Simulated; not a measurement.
In the unnamed program at the PBEsol level (PAW), ZrB2 in the hexagonal phase (P6/mmm; Zr on 1a, B on 2d) relaxes to a = 3.155 Å, c = 3.507 Å. Its formation energy from the elements is -1.08 eV/atom, with no fitted shifts.

Electronic character: metallic (no gap). Gap from PBEsol with spin–orbit coupling: none (metallic).

The bulk modulus is 250 GPa. The relaxed-ion elastic constants in GPa are C11 = 587, C12 = 56.1, C13 = 129, C33 = 454, C44 = 266. The elastic constants imply a Debye temperature near 947 K. The highest mode at Γ lies at 23.57 THz.

Measured, for comparison: a (Å) 3.170 [room temperature; as given in Yanhui Zhang, Alessandro Lunghi, Stefano Sanvito, Acta Materialia (2020), arXiv:1911.03307] against 3.155; c (Å) 3.532 [room temperature; as given in Yanhui Zhang, Alessandro Lunghi, Stefano Sanvito, Acta Materialia (2020), arXiv:1911.03307] against 3.507; C11 (GPa) 568 [room temperature; as given in Yanhui Zhang, Alessandro Lunghi, Stefano Sanvito, Acta Materialia (2020), arXiv:1911.03307] against 587. The calculation is for a static lattice.

Symmetry was held in the PBEsol relaxation. The run is not spin-polarised. As this level gives no gap, shear constants depend on the k-mesh and smearing (Fermi–Dirac, 0.1 eV here). As this level gives no gap, phonon frequencies hold no LO–TO term and depend on the k-mesh and smearing (Fermi–Dirac, 0.1 eV here). The references are the lowest solids computed at this level, not always the standard phases. Scalar-relativistic: spin–orbit coupling is off unless named, which matters more the heavier the elements.

Potentials: the earlier of the program's two PAW sets. The files were generated under PBE; for other functionals the program regenerates the frozen cores, and for LDA and PBEsol the local potential too.
